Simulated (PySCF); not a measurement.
# C₄H₆O: NMR shifts, electronic excitations and K edges in gas and solvents

Aim: compute the NMR shifts, electronic excitations and K edges of C₄H₆O (`C#COCC`), and see what a dielectric continuum does where one was used.

Programs: PySCF 2.14.0, with density-fitted response routines of our own. Each step states its level of theory. These are calculated values for one molecule, in the gas phase or a continuum, unless marked as measured. Atoms count from 0, in the outputs and in this text.

**The experiment to reproduce.**

Pretsch, Buehlmann, Badertscher, Structure Determination of Organic Compounds, 4th ed. (2009) reports, for a solution: 13C shift of C1 against TMS 90.9 ppm; 13C shift of C0 against TMS 26.5 ppm.

The results are compared with them further down.

### 1 Starting geometry

11 atoms, charge 0, multiplicity 1; geometry from: GFN2-xTB. The atoms were then displaced at random by about 0.01 Å, so the start is not that level's minimum.

Bonds of the start (Å): C0–C1 1.21, C1–O2 1.31, O2–C3 1.38, C3–C4 1.55, C0–H5 1.03, C3–H6 1.10, C3–H7 1.09, C4–H8 1.11, C4–H9 1.07, C4–H10 1.10.

### 2 Optimising the geometry at PBE0-D3(BJ)/def2-SVP

The job: settings as JSON, then the geometry in Å.

```
{"job": {"xc": "PBE0", "basis": "def2-SVP", "d3": "d3bj", "grid": 1, "shake": 0.01, "kind": "geom"}, "charge": 0, "multiplicity": 1}
C      1.184710    -0.871790     2.071860
C      1.187330    -0.230600     1.041190
O      1.202490     0.433180    -0.084940
C      0.250780     0.099930    -1.027720
C     -1.180850     0.476890    -0.561830
H      1.190590    -1.343460     2.982100
H      0.268750    -0.980340    -1.240800
H      0.505410     0.660200    -1.929260
H     -1.424590    -0.048660     0.382180
H     -1.910600     0.230100    -1.305820
H     -1.235920     1.548710    -0.342620
```

Run with:

```bash
$ OMP_NUM_THREADS=1 python probes_run.py task.json out
```

This one command runs all jobs of the session in turn.

Standard output:

```text
step   0  E = -230.71881308  max force = 0.047144
step   1  E = -230.72207354  max force = 0.034997
step   2  E = -230.72334811  max force = 0.008691
step   3  E = -230.72386456  max force = 0.011043
step   4  E = -230.72444193  max force = 0.003067
step   5  E = -230.72448416  max force = 0.001478
step   6  E = -230.72449680  max force = 0.000304
optimisation converged
```

It took 24 s on 1 thread of Arm Neoverse V1, shared host; peak memory 0.41 GiB.

Along the way:

| step | energy from step 0 (eV) | largest force component (eV/Å) |
| --- | --- | --- |
| 0 | 0.0000 | 2.4242 |
| 1 | -0.0887 | 1.7996 |
| 2 | -0.1234 | 0.4469 |
| 3 | -0.1375 | 0.5679 |
| 4 | -0.1532 | 0.1577 |
| 5 | -0.1543 | 0.0760 |
| 6 | -0.1547 | 0.0156 |

Distances of close pairs at the start and the end, largest changes first:

| bond | before (Å) | after (Å) | change (Å) |
| --- | --- | --- | --- |
| O2–C3 | 1.380 | 1.437 | +0.056 |
| C0–H5 | 1.025 | 1.072 | +0.047 |
| C3–C4 | 1.552 | 1.508 | -0.044 |
| C4–H9 | 1.071 | 1.100 | +0.029 |
| C1–O2 | 1.307 | 1.291 | -0.016 |
| C4–H8 | 1.108 | 1.100 | -0.007 |
| C3–H7 | 1.092 | 1.098 | +0.007 |
| C4–H10 | 1.095 | 1.100 | +0.004 |

The next job starts from the end point, and lists it.

| at the end point | value |
| --- | --- |
| point group (found at 0.08 Å tolerance) | C1 |
| rotational constants (GHz, main isotopes) | 12.238, 3.347, 2.857 |
| dipole moment (D) | 2.20 |

### 3 Nuclear shieldings: PBE0/pcSseg-1 in chloroform

The job: settings as JSON, then the geometry in Å.

```
{"job": {"kind": "nmr", "xc": "PBE0", "basis": "pcSseg-1", "solvent": "chloroform", "pop": true}, "charge": 0, "multiplicity": 1}
C      0.981842    -0.596631     2.291647
C      1.093551    -0.140664     1.175029
O      1.234971     0.353693    -0.009663
C      0.286902    -0.078889    -0.998515
C     -1.091495     0.477497    -0.742232
H      0.898928    -0.992561     3.284790
H      0.280949    -1.181539    -1.019368
H      0.700998     0.282639    -1.949419
H     -1.479523     0.131916     0.227823
H     -1.784169     0.140551    -1.528011
H     -1.076079     1.577225    -0.739841
```

With the program's defaults for keys left out, this is: GIAO PBE0/pcSseg-1 NMR shielding, non-relativistic, IEF-PCM chloroform.

Standard output:

```text
coarse grid: 9152 points
cycle   1  E = -230.7769949086  dE =  6.131e-01  |g| = 4.832e-01  |ddm| = 2.917e+00
cycle   2  E = -230.7672590343  dE =  9.736e-03  |g| = 5.319e-01  |ddm| = 7.384e-01
cycle   3  E = -230.8225909132  dE = -5.533e-02  |g| = 1.080e-01  |ddm| = 4.036e-01
cycle   4  E = -230.8250488502  dE = -2.458e-03  |g| = 4.113e-02  |ddm| = 9.794e-02
cycle   5  E = -230.8253933920  dE = -3.445e-04  |g| = 1.351e-02  |ddm| = 3.346e-02
cycle   6  E = -230.8254290331  dE = -3.564e-05  |g| = 3.175e-03  |ddm| = 1.080e-02
cycle   7  E = -230.8254311254  dE = -2.092e-06  |g| = 6.635e-04  |ddm| = 2.617e-03
final grid: 88272 points
cycle   8  E = -230.8671506662  dE = -1.553e-05  |g| = 9.948e-03  |ddm| = 1.948e-02
cycle   9  E = -230.8671302273  dE =  2.044e-05  |g| = 1.465e-02  |ddm| = 1.490e-02
cycle  10  E = -230.8671691138  dE = -3.889e-05  |g| = 1.724e-03  |ddm| = 9.614e-03
cycle  11  E = -230.8671698045  dE = -6.907e-07  |g| = 3.409e-04  |ddm| = 1.419e-03
cycle  12  E = -230.8671698278  dE = -2.321e-08  |g| = 1.286e-04  |ddm| = 2.873e-04
cycle  13  E = -230.8671698315  dE = -3.761e-09  |g| = 2.298e-05  |ddm| = 9.840e-05
cycle  14  E = -230.8671698316  dE = -1.168e-10  |g| = 6.628e-06  |ddm| = 2.544e-05
converged SCF energy = -230.8671698316

GIAO shielding tensors (ppm)
atom      isotropic    diamagn.    paramagn.     s11        s22        s33       span
  0 C      155.068     262.066    -106.999     85.203    113.179    266.821    181.619
  1 C       91.556     261.143    -169.587    -12.513     -2.301    289.482    301.995
  2 O      275.767     397.400    -121.633    234.923    254.528    337.850    102.927
  3 C      110.993     245.303    -134.309     75.776     88.515    168.689     92.913
  4 C      170.113     249.493     -79.380    153.053    173.431    183.855     30.803
  5 H       29.622      32.222      -2.600     24.180     24.287     40.398     16.218
  6 H       27.407      29.760      -2.353     22.740     27.656     31.823      9.083
  7 H       27.315      28.653      -1.338     22.532     26.880     32.534     10.002
  8 H       29.402      30.768      -1.366     25.024     29.426     33.757      8.733
  9 H       30.183      28.532       1.651     26.296     27.045     37.208     10.912
 10 H       29.939      29.350       0.588     26.380     27.574     35.862      9.483
```

Run time: 7.8 s. Hardware: 1 thread of Arm Neoverse V1, shared host; peak memory 0.57 GiB.

Shifts follow as δ = σ(reference) − σ, with reference shieldings (ppm) from runs at the same level and on the same kind of geometry: 1H TMS 31.25, 13C TMS 185.2, 17O H2O 341.0. The references are single molecules in the same continuum, so shifts against H2O, NH3, PH3, H3PO4 or CFCl3 are not on the usual liquid scales and can be off by tens of ppm. Atoms listed in one row are averaged.

| atoms | environment | σ (ppm) | δ (ppm) | measured |
| --- | --- | --- | --- | --- |
| C1 | alkyne carbon | 91.6 | 93.6 | 90.9 |
| C3 | sp3 CH2 bonded to O | 111.0 | 74.2 | – |
| C0 | terminal alkyne carbon | 155.1 | 30.1 | 26.5 |
| C4 | methyl carbon | 170.1 | 15.1 | – |
| H6, H7 | hydrogen on an sp3 CH2 bonded to O | 27.36 | 3.89 | – |
| H5 | hydrogen on a terminal alkyne carbon | 29.62 | 1.63 | – |
| H8, H9, H10 | hydrogen on a methyl carbon | 29.84 | 1.41 | – |
| O2 | ether oxygen | 275.8 | 65.2 | – |

Measured values: solution, not stated per compound (mostly CDCl3 or CCl4); Pretsch, Buehlmann, Badertscher, Structure Determination of Organic Compounds, 4th ed. (2009), against TMS.

Charges from the same density, by scheme (e):

| atoms | Mulliken | IAO | Hirshfeld | ESP fit |
| --- | --- | --- | --- | --- |
| C0 | -0.29 | -0.37 | -0.19 | -0.69 |
| C1 | 0.26 | 0.15 | 0.01 | 0.32 |
| O2 | -0.45 | -0.29 | -0.09 | -0.34 |
| C3 | 0.01 | -0.04 | 0.03 | 0.31 |
| C4 | -0.33 | -0.43 | -0.12 | -0.32 |

Mayer bond orders: C0–C1 2.61, C1–O2 1.15, O2–C3 0.81, C3–C4 1.07.

### 4 Shielding tensors: PBE0/pcSseg-1 in tetrahydrofuran

Same as in step 3 but for these lines:

```diff
@@ -1,2 +1,2 @@
-{"job": {"kind": "nmr", "xc": "PBE0", "basis": "pcSseg-1", "solvent": "chloroform", "pop": true}, "charge": 0, "multiplicity": 1}
+{"job": {"kind": "nmr", "xc": "PBE0", "basis": "pcSseg-1", "solvent": "tetrahydrofuran", "pop": false}, "charge": 0, "multiplicity": 1}
 C      0.981842    -0.596631     2.291647
```

Method: GIAO PBE0/pcSseg-1 NMR shielding, non-relativistic, IEF-PCM tetrahydrofuran.

Standard output:

```text
coarse grid: 9152 points
cycle   1  E = -230.7779176045  dE =  6.122e-01  |g| = 4.825e-01  |ddm| = 2.917e+00
cycle   2  E = -230.7683659645  dE =  9.552e-03  |g| = 5.303e-01  |ddm| = 7.367e-01
cycle   3  E = -230.8234181926  dE = -5.505e-02  |g| = 1.064e-01  |ddm| = 4.012e-01
cycle   4  E = -230.8258051243  dE = -2.387e-03  |g| = 3.981e-02  |ddm| = 9.521e-02
cycle   5  E = -230.8261268287  dE = -3.217e-04  |g| = 1.330e-02  |ddm| = 3.256e-02
cycle   6  E = -230.8261613305  dE = -3.450e-05  |g| = 3.161e-03  |ddm| = 1.063e-02
cycle   7  E = -230.8261634014  dE = -2.071e-06  |g| = 6.556e-04  |ddm| = 2.599e-03
final grid: 88272 points
cycle   8  E = -230.8678806700  dE = -1.555e-05  |g| = 9.947e-03  |ddm| = 1.953e-02
cycle   9  E = -230.8678603414  dE =  2.033e-05  |g| = 1.463e-02  |ddm| = 1.489e-02
cycle  10  E = -230.8678991423  dE = -3.880e-05  |g| = 1.695e-03  |ddm| = 9.614e-03
cycle  11  E = -230.8678998081  dE = -6.658e-07  |g| = 3.323e-04  |ddm| = 1.393e-03
cycle  12  E = -230.8678998301  dE = -2.195e-08  |g| = 1.276e-04  |ddm| = 2.802e-04
cycle  13  E = -230.8678998338  dE = -3.700e-09  |g| = 2.290e-05  |ddm| = 9.757e-05
cycle  14  E = -230.8678998339  dE = -1.161e-10  |g| = 6.564e-06  |ddm| = 2.500e-05
converged SCF energy = -230.8678998339

GIAO shielding tensors (ppm)
atom      isotropic    diamagn.    paramagn.     s11        s22        s33       span
  0 C      155.127     262.027    -106.900     85.184    113.211    266.986    181.801
  1 C       91.411     261.091    -169.679    -12.701     -2.513    289.448    302.149
  2 O      275.949     397.548    -121.600    234.728    254.578    338.539    103.811
  3 C      110.900     245.341    -134.442     75.517     88.360    168.821     93.304
  4 C      170.148     249.518     -79.370    153.066    173.458    183.921     30.854
  5 H       29.572      32.188      -2.616     24.108     24.220     40.388     16.279
  6 H       27.378      29.735      -2.358     22.707     27.622     31.804      9.097
  7 H       27.286      28.620      -1.335     22.497     26.844     32.517     10.020
  8 H       29.419      30.785      -1.366     25.043     29.444     33.770      8.727
  9 H       30.145      28.496       1.650     26.253     26.992     37.191     10.938
 10 H       29.937      29.351       0.586     26.376     27.572     35.862      9.486
```

It took 7.6 s on 1 thread of Arm Neoverse V1, shared host; peak memory 0.57 GiB.

In short: δ C1 93.9, C3 74.4, C0 30.2, C4 15.1, H6 3.91, H5 1.67 ppm (means over like atoms).

### 5 Nuclear shieldings: PBE0/pcSseg-1 in water

Same as in step 4 but for these lines:

```diff
@@ -1,2 +1,2 @@
-{"job": {"kind": "nmr", "xc": "PBE0", "basis": "pcSseg-1", "solvent": "tetrahydrofuran", "pop": false}, "charge": 0, "multiplicity": 1}
+{"job": {"kind": "nmr", "xc": "PBE0", "basis": "pcSseg-1", "solvent": "water", "pop": false}, "charge": 0, "multiplicity": 1}
 C      0.981842    -0.596631     2.291647
```

With the program's defaults for keys left out, this is: GIAO PBE0/pcSseg-1 NMR shielding, non-relativistic, IEF-PCM water.

Standard output:

```text
coarse grid: 9152 points
cycle   1  E = -230.7794972210  dE =  6.107e-01  |g| = 4.814e-01  |ddm| = 2.917e+00
cycle   2  E = -230.7702751095  dE =  9.222e-03  |g| = 5.277e-01  |ddm| = 7.354e-01
cycle   3  E = -230.8248646877  dE = -5.459e-02  |g| = 1.037e-01  |ddm| = 3.973e-01
cycle   4  E = -230.8271337649  dE = -2.269e-03  |g| = 3.764e-02  |ddm| = 9.080e-02
cycle   5  E = -230.8274201615  dE = -2.864e-04  |g| = 1.294e-02  |ddm| = 3.110e-02
cycle   6  E = -230.8274527103  dE = -3.255e-05  |g| = 3.147e-03  |ddm| = 1.031e-02
cycle   7  E = -230.8274547600  dE = -2.050e-06  |g| = 6.440e-04  |ddm| = 2.595e-03
final grid: 88272 points
cycle   8  E = -230.8691678994  dE = -1.559e-05  |g| = 9.950e-03  |ddm| = 1.963e-02
cycle   9  E = -230.8691477236  dE =  2.018e-05  |g| = 1.461e-02  |ddm| = 1.490e-02
cycle  10  E = -230.8691864259  dE = -3.870e-05  |g| = 1.648e-03  |ddm| = 9.630e-03
cycle  11  E = -230.8691870532  dE = -6.274e-07  |g| = 3.183e-04  |ddm| = 1.352e-03
cycle  12  E = -230.8691870732  dE = -1.995e-08  |g| = 1.256e-04  |ddm| = 2.683e-04
cycle  13  E = -230.8691870768  dE = -3.588e-09  |g| = 2.285e-05  |ddm| = 9.659e-05
cycle  14  E = -230.8691870769  dE = -1.147e-10  |g| = 6.494e-06  |ddm| = 2.436e-05
converged SCF energy = -230.8691870769

GIAO shielding tensors (ppm)
atom      isotropic    diamagn.    paramagn.     s11        s22        s33       span
  0 C      155.205     261.947    -106.743     85.114    113.232    267.267    182.153
  1 C       91.173     261.001    -169.828    -13.012     -2.859    289.390    302.402
  2 O      276.272     397.810    -121.538    234.426    254.686    339.702    105.276
  3 C      110.733     245.406    -134.673     75.062     88.076    169.059     93.997
  4 C      170.209     249.567     -79.358    153.090    173.498    184.039     30.949
  5 H       29.480      32.126      -2.645     23.977     24.098     40.366     16.388
  6 H       27.326      29.689      -2.363     22.648     27.560     31.770      9.123
  7 H       27.234      28.563      -1.329     22.435     26.781     32.487     10.052
  8 H       29.451      30.819      -1.368     25.080     29.479     33.796      8.716
  9 H       30.076      28.430       1.647     26.175     26.894     37.160     10.985
 10 H       29.937      29.355       0.583     26.374     27.574     35.864      9.490
```

Wall time 12 s (1 thread of Arm Neoverse V1, shared host); peak memory 0.57 GiB.

Key values: δ C1 94.3, C3 74.8, C0 30.3, C4 15.3, H6 3.96, H5 1.76 ppm (means over like atoms).

### 6 NMR shieldings: WP04/pcSseg-1 in chloroform

Same as in step 5 but for these lines:

```diff
@@ -1,2 +1,2 @@
-{"job": {"kind": "nmr", "xc": "PBE0", "basis": "pcSseg-1", "solvent": "water", "pop": false}, "charge": 0, "multiplicity": 1}
+{"job": {"kind": "nmr", "xc": "WP04", "basis": "pcSseg-1", "solvent": "chloroform", "pop": false}, "charge": 0, "multiplicity": 1}
 C      0.981842    -0.596631     2.291647
```

Method: GIAO WP04/pcSseg-1 NMR shielding, non-relativistic, IEF-PCM chloroform.

Standard output:

```text
coarse grid: 9152 points
cycle   1  E = -236.3758589511  dE =  5.514e-01  |g| = 7.784e-01  |ddm| = 3.009e+00
cycle   2  E = -236.3021757352  dE =  7.368e-02  |g| = 9.998e-01  |ddm| = 1.402e+00
cycle   3  E = -236.4906642839  dE = -1.885e-01  |g| = 1.722e-01  |ddm| = 9.074e-01
cycle   4  E = -236.4962408902  dE = -5.577e-03  |g| = 3.210e-02  |ddm| = 1.289e-01
cycle   5  E = -236.4964115516  dE = -1.707e-04  |g| = 1.762e-02  |ddm| = 2.941e-02
cycle   6  E = -236.4964707562  dE = -5.920e-05  |g| = 8.106e-03  |ddm| = 1.679e-02
cycle   7  E = -236.4964860301  dE = -1.527e-05  |g| = 1.484e-03  |ddm| = 5.563e-03
cycle   8  E = -236.4964865683  dE = -5.382e-07  |g| = 1.737e-04  |ddm| = 1.164e-03
final grid: 88272 points
cycle   9  E = -236.5580542141  dE = -3.341e-05  |g| = 8.392e-03  |ddm| = 2.466e-02
cycle  10  E = -236.5580351608  dE =  1.905e-05  |g| = 1.309e-02  |ddm| = 1.280e-02
cycle  11  E = -236.5580680676  dE = -3.291e-05  |g| = 2.252e-03  |ddm| = 8.463e-03
cycle  12  E = -236.5580691963  dE = -1.129e-06  |g| = 4.915e-04  |ddm| = 1.826e-03
cycle  13  E = -236.5580692428  dE = -4.648e-08  |g| = 2.130e-04  |ddm| = 4.238e-04
cycle  14  E = -236.5580692527  dE = -9.958e-09  |g| = 4.075e-05  |ddm| = 1.586e-04
cycle  15  E = -236.5580692531  dE = -3.694e-10  |g| = 1.032e-05  |ddm| = 4.224e-05
converged SCF energy = -236.5580692531

GIAO shielding tensors (ppm)
atom      isotropic    diamagn.    paramagn.     s11        s22        s33       span
  0 C      148.848     261.472    -112.624     76.592    103.010    266.941    190.349
  1 C       86.282     262.671    -176.389    -20.220    -10.495    289.561    309.781
  2 O      262.684     399.586    -136.902    221.226    235.873    330.953    109.728
  3 C       96.131     246.484    -150.353     59.761     74.717    153.915     94.154
  4 C      156.237     249.905     -93.668    140.429    158.274    170.009     29.581
  5 H       30.061      33.064      -3.002     24.843     24.939     40.401     15.558
  6 H       27.753      30.422      -2.669     23.432     27.915     31.911      8.479
  7 H       27.749      28.746      -0.998     23.334     27.293     32.619      9.284
  8 H       29.732      31.816      -2.083     25.738     29.858     33.601      7.863
  9 H       30.461      28.656       1.805     26.941     27.566     36.876      9.934
 10 H       30.186      29.834       0.352     26.961     28.079     35.516      8.556
```

It took 6.9 s on 1 thread of Arm Neoverse V1, shared host; peak memory 0.57 GiB.

In short: δ C1 86.8, C3 77.0, C0 24.3, C4 16.9, H6 3.80, H5 1.49 ppm (means over like atoms).

### 7 Nuclear shieldings: wB97X-D/pcSseg-1 in chloroform

Same as in step 6 but for these lines:

```diff
@@ -1,2 +1,2 @@
-{"job": {"kind": "nmr", "xc": "WP04", "basis": "pcSseg-1", "solvent": "chloroform", "pop": false}, "charge": 0, "multiplicity": 1}
+{"job": {"kind": "nmr", "xc": "wB97X-D", "basis": "pcSseg-1", "solvent": "chloroform", "pop": false}, "charge": 0, "multiplicity": 1}
 C      0.981842    -0.596631     2.291647
```

Level: GIAO wB97X-D/pcSseg-1 NMR shielding, non-relativistic, IEF-PCM chloroform.

Standard output:

```text
coarse grid: 9152 points
cycle   1  E = -230.9706507849  dE =  7.171e-01  |g| = 4.748e-01  |ddm| = 2.877e+00
cycle   2  E = -230.9866090808  dE = -1.596e-02  |g| = 4.185e-01  |ddm| = 5.671e-01
cycle   3  E = -231.0165937749  dE = -2.998e-02  |g| = 5.759e-02  |ddm| = 2.479e-01
cycle   4  E = -231.0172471710  dE = -6.534e-04  |g| = 1.722e-02  |ddm| = 5.058e-02
cycle   5  E = -231.0173192438  dE = -7.207e-05  |g| = 4.531e-03  |ddm| = 1.805e-02
cycle   6  E = -231.0173247953  dE = -5.551e-06  |g| = 1.099e-03  |ddm| = 5.369e-03
final grid: 88272 points
cycle   7  E = -231.0613112317  dE = -9.611e-05  |g| = 3.352e-03  |ddm| = 3.383e-02
cycle   8  E = -231.0613133714  dE = -2.140e-06  |g| = 2.193e-03  |ddm| = 6.384e-03
cycle   9  E = -231.0613144662  dE = -1.095e-06  |g| = 3.568e-04  |ddm| = 1.736e-03
cycle  10  E = -231.0613145048  dE = -3.852e-08  |g| = 2.249e-04  |ddm| = 7.234e-04
cycle  11  E = -231.0613145151  dE = -1.034e-08  |g| = 5.111e-05  |ddm| = 2.073e-04
cycle  12  E = -231.0613145161  dE = -1.025e-09  |g| = 1.717e-05  |ddm| = 8.720e-05
cycle  13  E = -231.0613145163  dE = -1.539e-10  |g| = 6.405e-06  |ddm| = 3.463e-05
converged SCF energy = -231.0613145163

GIAO shielding tensors (ppm)
atom      isotropic    diamagn.    paramagn.     s11        s22        s33       span
  0 C      154.625     262.805    -108.179     84.358    112.503    267.016    182.658
  1 C       91.082     261.023    -169.941    -13.370     -3.295    289.912    303.282
  2 O      282.415     398.063    -115.648    242.896    261.686    342.662     99.766
  3 C      111.321     245.182    -133.861     76.472     88.558    168.932     92.460
  4 C      169.929     249.332     -79.403    152.873    173.451    183.462     30.589
  5 H       29.661      32.311      -2.650     24.229     24.324     40.430     16.201
  6 H       27.553      29.920      -2.368     22.911     27.763     31.984      9.073
  7 H       27.466      28.697      -1.231     22.706     27.008     32.684      9.978
  8 H       29.527      30.961      -1.434     25.175     29.555     33.850      8.675
  9 H       30.285      28.601       1.684     26.411     27.124     37.319     10.908
 10 H       30.035      29.444       0.591     26.466     27.697     35.941      9.475
```

Wall time 8.3 s (1 thread of Arm Neoverse V1, shared host); peak memory 0.57 GiB.

This run: δ C1 94.2, C3 74.0, C0 30.7, C4 15.3, H6 3.85, H5 1.70 ppm (means over like atoms).

(Part 1 of 2 ends here.)
